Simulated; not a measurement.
Problem. Rb (bcc (W type), Im-3m) is relaxed with LDA in a plane-wave PAW code. What lattice parameters of the conventional cell result?

Solution. a = 5.371 Å.

Measured, for comparison: a (Å) 5.576 [static lattice; 0 K; as given in Gábor I. Csonka, John P. Perdew, Adrienn Ruzsinszky et al., Physical Review B (2009), arXiv:0903.4037] against 5.371. The calculation is for a static lattice.

Symmetry was held in the LDA relaxation.

Potentials: the later of the program's two PAW sets.
